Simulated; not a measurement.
**How the band gap of SnSe (Pnma, No. 62) moves with the method**

The reference, 0.91 eV (measured, temperature not stated, not corrected to a static lattice, compiled measured gap; kind and temperature not stated; as tabulated in Kothakonda et al. (2022), arXiv:2208.02841), is not set against levels without spin–orbit coupling, which matters for this solid.

```csv
level (code),value (eV),cell (Å³/atom)
LDA,0.33,25.13
PBE,___,28.30
PBE-D3(BJ),0.43,26.24
r²SCAN+rVV10,___,27.18
PBE0,1.41,25.88
r²SCAN0,1.62,25.88
G0W0@HSE06,1.62,26.41
```

### Question
Some entries are withheld; supply them.

### Answer

- PBE, value (eV): 0.62
- r²SCAN+rVV10, value (eV): 0.86

Computed values are for a static lattice. Levels without +SOC have no spin–orbit coupling; where heavier elements are present it shifts gaps, mostly down, and can invert bands.  LDA: LDA has no dispersion term either, though it tends to give short spacings of layers, chains or molecules. PBE: for a layered or molecular solid the relaxed cell lies over 5 % above the published volume, where the minimum can be shallow. PBE, PBE0, r²SCAN0: the cell comes from a level without a dispersion term, which matters for the spacing of layers, chains or molecules. G0W0@HSE06: filled d or f shells below the valence bands can shift G0W0 gaps through exchange with them, which wasn't tested here. G0W0@HSE06: GW on a hybrid start was not checked against another program. G0W0@HSE06: the correction to the complete basis was taken at k points off the band edges. Values are at the level's own equilibrium cell; PBE0 at the PBEsol cell; r²SCAN0 at the PBEsol cell; G0W0@HSE06 at the measured cell. Cutoffs and k meshes differ between the levels. The gaps of PBE0 and r²SCAN0 (2×6×6 k mesh) and of G0W0@HSE06 (2×4×4) are read at the mesh points only, which can miss the band edges and make the gap too large by a tenth of an eV or more; part of their distance from the other levels may come from this. The program's density-functional and Hartree–Fock values are scalar-relativistic unless marked +SOC, with PAW data made under PBE.
